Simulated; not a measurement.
# Al2H2 (triplet): wB97M-V, B2PLYP, RPA-PBE over a scan of the scale of all distances, 6-31G

How well do these functionals follow the top wave-function level for Al2H2 (triplet) over a scan of the scale of all distances?

Method: 6-31G, all electrons in the functionals, frozen cores in the correlation of double hybrids and RPA; program: unnamed code, Gaussian basis.

The runs, in order: wB97M-V, B2PLYP, RPA-PBE, at 0.882; 1.000; 1.138; 1.305; 1.517; 1.775; 1.987; 2.437 (not every functional at every point).

15 further runs of the same task are left out: 13 that didn't finish, 2 set aside as unsound or not needed.

### 1 What is computed

The geometry derives from a PBE0/def2-TZVP stationary point (not a proven minimum). All distances are scaled together.

4 atoms, charge 0, spin multiplicity 3.

Atoms are counted from 1 here; the program's logs count them from 0.

Bond lengths: Al1–Al2 2.300 Å, Al1–H3 1.575 Å, Al2–H4 1.575 Å. Angles: Al2–Al1–H3 180.0°, Al1–Al2–H4 180.0°.

No dispersion term is added; wB97M-V holds VV10 nonlocal correlation.

The geometry shown and the zero of energy belong to the point 1.000. The yardstick, FCI, and other wave-function levels (R restricted, U unrestricted, valence and pair active spaces) come from earlier runs.

### 2 wB97M-V, 0.882

in.yaml

```yaml
crystal:
  periodic: [false, false, false]
  atoms:
    - {symbol: Al, position_ang: [0.000000, 0.000000, 1.014305]}
    - {symbol: Al, position_ang: [0.000000, 0.000000, -1.014305]}
    - {symbol: H, position_ang: [0.000000, 0.000000, 2.403052]}
    - {symbol: H, position_ang: [0.000000, 0.000000, -2.403052]}
basis:
  gaussian: {orbitals: 6-31G}
magnetization: {spin_polarized: true, initial_magnetization: 2}
hamiltonian: {xc: {name: wB97M-V}}
output: {forces: true, orbitals: {seedname: orbitals}}
```

Run with:

```console
dft run in.yaml --threads 1 --pin off --events-out ev --progress --plain --max-ram 2393MiB
```

Log, cut to the lines that bear on the results:

```text
Functional definition: wB97M-V
  name "wB97M-V"
  cite "Mardirossian & Head-Gordon, J. Chem. Phys. 144, 214110 (2016) doi:10.1063/1.4952647"
  cite "Becke, J. Chem. Phys. 107, 8554 (1997) doi:10.1063/1.475007"
  cite "Vydrov & Van Voorhis, J. Chem. Phys. 133, 244103 (2010) doi:10.1063/1.3521275"
  # Of w^i u^j: cxij and so on, Table III.
[...]
  gx(w, u) = 1 - cx + cx01*u + cx10*w
  gss(w, u) = css00 + css04*u^4 + css10*w + css20*w^2 + css43*w^4*u^3
  gos(w, u) = cos00 + cos10*w + (cos20 + cos21*u)*w^2 + (cos60 + cos61*u)*w^6
[...]
      + integral(e_c_pw_mod_opposite_spin*gos(b97_w_opposite, b97_u_opposite)) + vv10(b, c)
340 factors; integrals over basis functions are off by at most 1.1e-4 eV
164 factors; integrals over basis functions are off by at most 5.5e-6 eV
[...]
mean field -13219.65969768 eV, -485.8135332825 hartree, gradient 6.3e-5 eV, S^2 2.002679; 0 other end points of the search recorded, 0 dependent functions left out
[...]
reference -13219.65974151 eV, -485.8135348931 hartree; 15, 13 occupied and 15, 17 virtual orbitals, 340 factors
Total energy: -13219.65974151 eV, -485.8135348931 hartree
Atom 0 at     0.000000     0.000000     1.014305 Å, force     0.000000     0.000000     1.960923 eV/Å
Atom 1 at     0.000000     0.000000    -1.014305 Å, force    -0.000000     0.000000    -1.960923 eV/Å
Atom 2 at     0.000000     0.000000     2.403052 Å, force    -0.000000    -0.000000     3.930281 eV/Å
Atom 3 at     0.000000     0.000000    -2.403052 Å, force    -0.000000    -0.000000    -3.930281 eV/Å
Dipole moment:    -0.000000    -0.000000    -0.000000 e Å
```

Run time: 7 s. Hardware: 1 thread of Arm Neoverse V1, shared host.

From the report: ⟨S²⟩ of the determinant 2.003 (pure triplet: 2.00).

### 3 wB97M-V, 1.000

in.yaml

```yaml
crystal:
  periodic: [false, false, false]
  atoms:
    - {symbol: Al, position_ang: [0.000000, 0.000000, 1.150006]}
    - {symbol: Al, position_ang: [0.000000, 0.000000, -1.150006]}
    - {symbol: H, position_ang: [0.000000, 0.000000, 2.724549]}
    - {symbol: H, position_ang: [0.000000, 0.000000, -2.724549]}
basis:
  gaussian: {orbitals: 6-31G}
magnetization: {spin_polarized: true, initial_magnetization: 2}
hamiltonian: {xc: {name: wB97M-V}}
output: {forces: true, orbitals: {seedname: orbitals}}
```

Same command.

Log:

```text
Functional definition: wB97M-V
  name "wB97M-V"
  cite "Mardirossian & Head-Gordon, J. Chem. Phys. 144, 214110 (2016) doi:10.1063/1.4952647"
  cite "Becke, J. Chem. Phys. 107, 8554 (1997) doi:10.1063/1.475007"
  cite "Vydrov & Van Voorhis, J. Chem. Phys. 133, 244103 (2010) doi:10.1063/1.3521275"
  # Of w^i u^j: cxij and so on, Table III.
  parameter omega = 0.3/bohr
  parameter cx = 0.15
  parameter cx01 = 1.007
  parameter cx10 = 0.259
  parameter css00 = 0.443
  parameter css04 = -1.437
  parameter css10 = -4.535
  parameter css20 = -3.390
  parameter css43 = 4.278
  parameter cos00 = 1.000
  parameter cos10 = 1.358
  parameter cos20 = 2.924
  parameter cos21 = -8.812
  parameter cos60 = -1.390
  parameter cos61 = 9.142
  parameter b = 6.0
  parameter c = 0.01
  gx(w, u) = 1 - cx + cx01*u + cx10*w
  gss(w, u) = css00 + css04*u^4 + css10*w + css20*w^2 + css43*w^4*u^3
  gos(w, u) = cos00 + cos10*w + (cos20 + cos21*u)*w^2 + (cos60 + cos61*u)*w^6
  exchange = spin_sum(e_x_unif_sr(omega)*gx(b97_w, b97_u_x)) + cx*exact_x_sr(omega) + exact_x_lr(omega)
  correlation = spin_sum(e_c_pw_mod_same_spin*gss(b97_w, b97_u_same))
      + integral(e_c_pw_mod_opposite_spin*gos(b97_w_opposite, b97_u_opposite)) + vv10(b, c)
340 factors; integrals over basis functions are off by at most 1.3e-4 eV
164 factors; integrals over basis functions are off by at most 6.0e-6 eV
mean field evaluation 1: about -13220.6917 eV, gradient 4.5e0 eV
mean field evaluation 2: about -13220.9924 eV, gradient 1.2e0 eV
mean field evaluation 4: about -13221.0393 eV, gradient 3.8e-1 eV
mean field evaluation 8: about -13221.0422 eV, gradient 4.0e-3 eV
mean field -13221.04218460 eV, -485.8643387397 hartree, gradient 6.3e-5 eV, S^2 2.003479; 0 other end points of the search recorded, 0 dependent functions left out
the calculation of the forces begins
reference -13221.04222853 eV, -485.8643403541 hartree; 15, 13 occupied and 15, 17 virtual orbitals, 340 factors
Total energy: -13221.04222853 eV, -485.8643403541 hartree
Atom 0 at     0.000000     0.000000     1.150006 Å, force     0.000000     0.000000     0.148824 eV/Å
Atom 1 at     0.000000     0.000000    -1.150006 Å, force    -0.000000    -0.000000    -0.148824 eV/Å
Atom 2 at     0.000000     0.000000     2.724549 Å, force     0.000000    -0.000000     0.055645 eV/Å
Atom 3 at     0.000000     0.000000    -2.724549 Å, force    -0.000000     0.000000    -0.055645 eV/Å
Dipole moment:     0.000000     0.000000    -0.000000 e Å
```

Run time: 7.5 s. Hardware: 1 thread of Arm Neoverse V1, shared host.

From the report: ⟨S²⟩ of the determinant 2.003 (pure triplet: 2.00).

### 4 wB97M-V, 1.138

in.yaml

```yaml
crystal:
  periodic: [false, false, false]
  atoms:
    - {symbol: Al, position_ang: [0.000000, 0.000000, 1.308707]}
    - {symbol: Al, position_ang: [0.000000, 0.000000, -1.308707]}
    - {symbol: H, position_ang: [0.000000, 0.000000, 3.100537]}
    - {symbol: H, position_ang: [0.000000, 0.000000, -3.100537]}
basis:
  gaussian: {orbitals: 6-31G}
magnetization: {spin_polarized: true, initial_magnetization: 2}
hamiltonian: {xc: {name: wB97M-V}}
output: {forces: true, orbitals: {seedname: orbitals}}
```

Launched as before.

Log:

```text
Functional definition: wB97M-V
  name "wB97M-V"
  cite "Mardirossian & Head-Gordon, J. Chem. Phys. 144, 214110 (2016) doi:10.1063/1.4952647"
  cite "Becke, J. Chem. Phys. 107, 8554 (1997) doi:10.1063/1.475007"
  cite "Vydrov & Van Voorhis, J. Chem. Phys. 133, 244103 (2010) doi:10.1063/1.3521275"
  # Of w^i u^j: cxij and so on, Table III.
  parameter omega = 0.3/bohr
  parameter cx = 0.15
  parameter cx01 = 1.007
  parameter cx10 = 0.259
  parameter css00 = 0.443
  parameter css04 = -1.437
  parameter css10 = -4.535
  parameter css20 = -3.390
  parameter css43 = 4.278
  parameter cos00 = 1.000
  parameter cos10 = 1.358
  parameter cos20 = 2.924
  parameter cos21 = -8.812
  parameter cos60 = -1.390
  parameter cos61 = 9.142
  parameter b = 6.0
  parameter c = 0.01
  gx(w, u) = 1 - cx + cx01*u + cx10*w
  gss(w, u) = css00 + css04*u^4 + css10*w + css20*w^2 + css43*w^4*u^3
  gos(w, u) = cos00 + cos10*w + (cos20 + cos21*u)*w^2 + (cos60 + cos61*u)*w^6
  exchange = spin_sum(e_x_unif_sr(omega)*gx(b97_w, b97_u_x)) + cx*exact_x_sr(omega) + exact_x_lr(omega)
  correlation = spin_sum(e_c_pw_mod_same_spin*gss(b97_w, b97_u_same))
      + integral(e_c_pw_mod_opposite_spin*gos(b97_w_opposite, b97_u_opposite)) + vv10(b, c)
340 factors; integrals over basis functions are off by at most 1.4e-4 eV
164 factors; integrals over basis functions are off by at most 5.7e-6 eV
mean field evaluation 1: about -13219.2874 eV, gradient 6.4e0 eV
mean field evaluation 2: about -13219.7770 eV, gradient 1.8e0 eV
mean field evaluation 4: about -13219.8186 eV, gradient 4.3e-1 eV
mean field evaluation 8: about -13219.8317 eV, gradient 2.1e-2 eV
mean field evaluation 16: about -13219.8317 eV, gradient 2.0e-5 eV
mean field evaluation 32: about -13220.0738 eV, gradient 7.1e-1 eV
mean field -13220.12336747 eV, -485.8305728331 hartree, gradient 1.4e-5 eV, S^2 2.005584; 3 other end points of the search recorded, 0 dependent functions left out
the calculation of the forces begins
reference -13220.12341129 eV, -485.8305744434 hartree; 15, 13 occupied and 15, 17 virtual orbitals, 340 factors
Total energy: -13220.12341129 eV, -485.8305744434 hartree
Atom 0 at     0.000000     0.000000     1.308707 Å, force     0.000000     0.000000    -0.492094 eV/Å
Atom 1 at     0.000000     0.000000    -1.308707 Å, force    -0.000000     0.000000     0.492094 eV/Å
Atom 2 at     0.000000     0.000000     3.100537 Å, force     0.000000    -0.000000    -1.968197 eV/Å
Atom 3 at     0.000000     0.000000    -3.100537 Å, force     0.000000    -0.000000     1.968197 eV/Å
Dipole moment:    -0.000000    -0.000000     0.000000 e Å
```

It took 15 s on 1 thread of Arm Neoverse V1, shared host.

From the report: ⟨S²⟩ of the determinant 2.006 (pure triplet: 2.00).

From 1.000: +88.7 kJ/mol.

### 5 wB97M-V, 1.305

in.yaml

```yaml
crystal:
  periodic: [false, false, false]
  atoms:
    - {symbol: Al, position_ang: [0.000000, 0.000000, 1.500758]}
    - {symbol: Al, position_ang: [0.000000, 0.000000, -1.500758]}
    - {symbol: H, position_ang: [0.000000, 0.000000, 3.555536]}
    - {symbol: H, position_ang: [0.000000, 0.000000, -3.555536]}
basis:
  gaussian: {orbitals: 6-31G}
magnetization: {spin_polarized: true, initial_magnetization: 2}
hamiltonian: {xc: {name: wB97M-V}}
output: {orbitals: {seedname: orbitals}}
```

The command is unchanged.

Log:

```text
Functional definition: wB97M-V
  name "wB97M-V"
  cite "Mardirossian & Head-Gordon, J. Chem. Phys. 144, 214110 (2016) doi:10.1063/1.4952647"
  cite "Becke, J. Chem. Phys. 107, 8554 (1997) doi:10.1063/1.475007"
  cite "Vydrov & Van Voorhis, J. Chem. Phys. 133, 244103 (2010) doi:10.1063/1.3521275"
  # Of w^i u^j: cxij and so on, Table III.
  parameter omega = 0.3/bohr
  parameter cx = 0.15
  parameter cx01 = 1.007
  parameter cx10 = 0.259
  parameter css00 = 0.443
  parameter css04 = -1.437
  parameter css10 = -4.535
  parameter css20 = -3.390
  parameter css43 = 4.278
  parameter cos00 = 1.000
  parameter cos10 = 1.358
  parameter cos20 = 2.924
  parameter cos21 = -8.812
  parameter cos60 = -1.390
  parameter cos61 = 9.142
  parameter b = 6.0
  parameter c = 0.01
  gx(w, u) = 1 - cx + cx01*u + cx10*w
  gss(w, u) = css00 + css04*u^4 + css10*w + css20*w^2 + css43*w^4*u^3
  gos(w, u) = cos00 + cos10*w + (cos20 + cos21*u)*w^2 + (cos60 + cos61*u)*w^6
  exchange = spin_sum(e_x_unif_sr(omega)*gx(b97_w, b97_u_x)) + cx*exact_x_sr(omega) + exact_x_lr(omega)
  correlation = spin_sum(e_c_pw_mod_same_spin*gss(b97_w, b97_u_same))
      + integral(e_c_pw_mod_opposite_spin*gos(b97_w_opposite, b97_u_opposite)) + vv10(b, c)
340 factors; integrals over basis functions are off by at most 1.2e-4 eV
164 factors; integrals over basis functions are off by at most 8.7e-6 eV
mean field evaluation 1: about -13218.4257 eV, gradient 6.2e0 eV
mean field evaluation 2: about -13218.9648 eV, gradient 2.3e0 eV
mean field evaluation 4: about -13219.0385 eV, gradient 5.8e-1 eV
mean field evaluation 8: about -13219.0555 eV, gradient 2.4e-2 eV
mean field evaluation 16: about -13219.0555 eV, gradient 5.6e-5 eV
mean field -13219.05554128 eV, -485.7913309442 hartree, gradient 2.3e-5 eV, S^2 2.032968; 2 other end points of the search recorded, 0 dependent functions left out
reference -13219.05558896 eV, -485.7913326964 hartree; 15, 13 occupied and 15, 17 virtual orbitals, 340 factors
Total energy: -13219.05558896 eV, -485.7913326964 hartree
```

Wall time 9 s (1 thread of Arm Neoverse V1, shared host).

From the report: ⟨S²⟩ of the determinant 2.033 (pure triplet: 2.00).

From 1.000: +191.7 kJ/mol.

### 6 wB97M-V, 1.517

in.yaml

```yaml
crystal:
  periodic: [false, false, false]
  atoms:
    - {symbol: Al, position_ang: [0.000000, 0.000000, 1.744559]}
    - {symbol: Al, position_ang: [0.000000, 0.000000, -1.744559]}
    - {symbol: H, position_ang: [0.000000, 0.000000, 4.133141]}
    - {symbol: H, position_ang: [0.000000, 0.000000, -4.133141]}
basis:
  gaussian: {orbitals: 6-31G}
magnetization: {spin_polarized: true, initial_magnetization: 2}
hamiltonian: {xc: {name: wB97M-V}}
output: {orbitals: {seedname: orbitals}}
```

Same command.

Log:

```text
Functional definition: wB97M-V
  name "wB97M-V"
  cite "Mardirossian & Head-Gordon, J. Chem. Phys. 144, 214110 (2016) doi:10.1063/1.4952647"
  cite "Becke, J. Chem. Phys. 107, 8554 (1997) doi:10.1063/1.475007"
  cite "Vydrov & Van Voorhis, J. Chem. Phys. 133, 244103 (2010) doi:10.1063/1.3521275"
  # Of w^i u^j: cxij and so on, Table III.
  parameter omega = 0.3/bohr
  parameter cx = 0.15
  parameter cx01 = 1.007
  parameter cx10 = 0.259
  parameter css00 = 0.443
  parameter css04 = -1.437
  parameter css10 = -4.535
  parameter css20 = -3.390
  parameter css43 = 4.278
  parameter cos00 = 1.000
  parameter cos10 = 1.358
  parameter cos20 = 2.924
  parameter cos21 = -8.812
  parameter cos60 = -1.390
  parameter cos61 = 9.142
  parameter b = 6.0
  parameter c = 0.01
  gx(w, u) = 1 - cx + cx01*u + cx10*w
  gss(w, u) = css00 + css04*u^4 + css10*w + css20*w^2 + css43*w^4*u^3
  gos(w, u) = cos00 + cos10*w + (cos20 + cos21*u)*w^2 + (cos60 + cos61*u)*w^6
  exchange = spin_sum(e_x_unif_sr(omega)*gx(b97_w, b97_u_x)) + cx*exact_x_sr(omega) + exact_x_lr(omega)
  correlation = spin_sum(e_c_pw_mod_same_spin*gss(b97_w, b97_u_same))
      + integral(e_c_pw_mod_opposite_spin*gos(b97_w_opposite, b97_u_opposite)) + vv10(b, c)
340 factors; integrals over basis functions are off by at most 1.3e-4 eV
164 factors; integrals over basis functions are off by at most 8.6e-6 eV
mean field evaluation 1: about -13216.6482 eV, gradient 6.2e0 eV
mean field evaluation 2: about -13217.2861 eV, gradient 3.0e0 eV
mean field evaluation 4: about -13217.4093 eV, gradient 7.9e-1 eV
mean field evaluation 8: about -13217.4496 eV, gradient 1.2e-1 eV
mean field evaluation 16: about -13217.4507 eV, gradient 2.5e-4 eV
mean field evaluation 32: about -13217.5404 eV, gradient 1.1e-5 eV
mean field -13217.54038438 eV, -485.7356499554 hartree, gradient 1.3e-5 eV, S^2 2.036156; 8 other end points of the search recorded, 0 dependent functions left out
reference -13217.54043208 eV, -485.7356517084 hartree; 15, 13 occupied and 15, 17 virtual orbitals, 340 factors
Total energy: -13217.54043208 eV, -485.7356517084 hartree
```

It took 20 s on 1 thread of Arm Neoverse V1, shared host.

From the report: ⟨S²⟩ of the determinant 2.036 (pure triplet: 2.00).

From 1.000: +337.9 kJ/mol.

### 7 wB97M-V, 1.775

in.yaml

```yaml
crystal:
  periodic: [false, false, false]
  atoms:
    - {symbol: Al, position_ang: [0.000000, 0.000000, 2.041261]}
    - {symbol: Al, position_ang: [0.000000, 0.000000, -2.041261]}
    - {symbol: H, position_ang: [0.000000, 0.000000, 4.836074]}
    - {symbol: H, position_ang: [0.000000, 0.000000, -4.836074]}
basis:
  gaussian: {orbitals: 6-31G}
magnetization: {spin_polarized: true, initial_magnetization: 2}
hamiltonian: {xc: {name: wB97M-V}}
output: {forces: true, orbitals: {seedname: orbitals}}
```

Launched as before.

Log:

```text
Functional definition: wB97M-V
  name "wB97M-V"
  cite "Mardirossian & Head-Gordon, J. Chem. Phys. 144, 214110 (2016) doi:10.1063/1.4952647"
  cite "Becke, J. Chem. Phys. 107, 8554 (1997) doi:10.1063/1.475007"
  cite "Vydrov & Van Voorhis, J. Chem. Phys. 133, 244103 (2010) doi:10.1063/1.3521275"
  # Of w^i u^j: cxij and so on, Table III.
  parameter omega = 0.3/bohr
  parameter cx = 0.15
  parameter cx01 = 1.007
  parameter cx10 = 0.259
  parameter css00 = 0.443
  parameter css04 = -1.437
  parameter css10 = -4.535
  parameter css20 = -3.390
  parameter css43 = 4.278
  parameter cos00 = 1.000
  parameter cos10 = 1.358
  parameter cos20 = 2.924
  parameter cos21 = -8.812
  parameter cos60 = -1.390
  parameter cos61 = 9.142
  parameter b = 6.0
  parameter c = 0.01
  gx(w, u) = 1 - cx + cx01*u + cx10*w
  gss(w, u) = css00 + css04*u^4 + css10*w + css20*w^2 + css43*w^4*u^3
  gos(w, u) = cos00 + cos10*w + (cos20 + cos21*u)*w^2 + (cos60 + cos61*u)*w^6
  exchange = spin_sum(e_x_unif_sr(omega)*gx(b97_w, b97_u_x)) + cx*exact_x_sr(omega) + exact_x_lr(omega)
  correlation = spin_sum(e_c_pw_mod_same_spin*gss(b97_w, b97_u_same))
      + integral(e_c_pw_mod_opposite_spin*gos(b97_w_opposite, b97_u_opposite)) + vv10(b, c)
340 factors; integrals over basis functions are off by at most 2.2e-4 eV
164 factors; integrals over basis functions are off by at most 1.4e-5 eV
mean field evaluation 1: about -13214.7778 eV, gradient 6.4e0 eV
mean field evaluation 2: about -13215.6745 eV, gradient 3.4e0 eV
mean field evaluation 4: about -13215.9311 eV, gradient 5.8e-1 eV
mean field evaluation 8: about -13215.9701 eV, gradient 4.5e-2 eV
mean field evaluation 16: about -13215.9702 eV, gradient 1.9e-4 eV
mean field evaluation 32: about -13216.3792 eV, gradient 3.9e-3 eV
mean field evaluation 64: about -13216.3395 eV, gradient 4.1e-1 eV
mean field -13216.37918800 eV, -485.6929767756 hartree, gradient 3.9e-6 eV, S^2 2.010148; 7 other end points of the search recorded, 0 dependent functions left out
the calculation of the forces begins
reference -13216.37923688 eV, -485.6929785716 hartree; 15, 13 occupied and 15, 17 virtual orbitals, 340 factors
WARN: the results are in doubt because the forces break the atoms' symmetry
Total energy: -13216.37923688 eV, -485.6929785716 hartree
Atom 0 at     0.000000     0.000000     2.041261 Å, force     0.000000     0.000000    -0.037026 eV/Å
Atom 1 at     0.000000     0.000000    -2.041261 Å, force    -0.000000    -0.000000    -1.736710 eV/Å
Atom 2 at     0.000000     0.000000     4.836074 Å, force    -0.000000     0.000000    -0.161790 eV/Å
Atom 3 at     0.000000     0.000000    -4.836074 Å, force     0.000000    -0.000000     1.935525 eV/Å
Dipole moment:     0.000000    -0.000000     0.886704 e Å
In doubt: the forces break the atoms' symmetry
```

Wall time 26 s (1 thread of Arm Neoverse V1, shared host).

From the report: ⟨S²⟩ of the determinant 2.010 (pure triplet: 2.00). The program marks this result as in doubt; its last lines say why.

From 1.000: +449.9 kJ/mol.

[end of part 1 of 3]
